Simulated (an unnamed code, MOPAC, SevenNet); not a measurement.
**Diamond, elastic constant C12**

Reference value: 125 GPa (measured, low temperature, no zero-point or thermal correction; as tabulated in Tanner et al. (2021), arXiv:2110.11888).

```
level (code)                                     value (GPa)  cell (Å³/atom)
-----------------------------------------------  -----------  --------------
PM7 semi-empirical Hartree-Fock (MOPAC) (MOPAC)          467            5.70
SevenNet-l3i5 (SevenNet)                                   …            5.69
LDA (unnamed code)                                             149            5.51
PBE (unnamed code)                                             125            5.70
PBEsol (unnamed code)                                          140            5.61
PBE-D3(BJ) (unnamed code)                                      129            5.63
r²SCAN (unnamed code)                                            …            5.64
HSE06 (unnamed code)                                           137            5.57
```

Some entries are withheld; supply them.


- SevenNet-l3i5 (SevenNet), value (GPa): 271
- r²SCAN (unnamed code), value (GPa): 120

Differences against the reference: PM7 semi-empirical Hartree-Fock (MOPAC) +274 %, SevenNet-l3i5 +117 %, LDA +19.2 %, PBE 0.0 %, PBEsol +12.0 %, PBE-D3(BJ) +3.2 %, r²SCAN -4.0 %, HSE06 +9.6 %.

Nearest, and too close to rank with a margin of 5.0 % (twice that across the reference) picked here for doubts on the reference and the settings, and for temperature and zero-point motion: PBE (0.0 %), PBE-D3(BJ) (+3.2 %), r²SCAN (-4.0 %). PM7 semi-empirical Hartree-Fock (MOPAC) (+274 %) lies farthest from it. Within 10 %: PBE, PBE-D3(BJ), r²SCAN, HSE06. The lowest first-principles rung that does so: DFT without exact exchange (PBE, PBE-D3(BJ), r²SCAN).

The measured value isn't corrected to a static lattice, so vibrations enter the comparison.  PM7 semi-empirical Hartree-Fock (MOPAC): the method was fitted mainly to molecules. PM7 semi-empirical Hartree-Fock (MOPAC): the run uses a supercell at the zone centre in place of a k mesh. PBE-D3(BJ): the dispersion coefficients are held fixed in the derivatives. Each level is taken at its own relaxed cell. Cutoffs and k meshes differ between the levels. The unnamed code's density-functional and Hartree–Fock values are scalar-relativistic unless marked +SOC, with PAW data made under PBE.

Machine-learned potentials (SevenNet-l3i5) are trained on DFT data, which may include these solids.

Differences are worked out from the printed values.
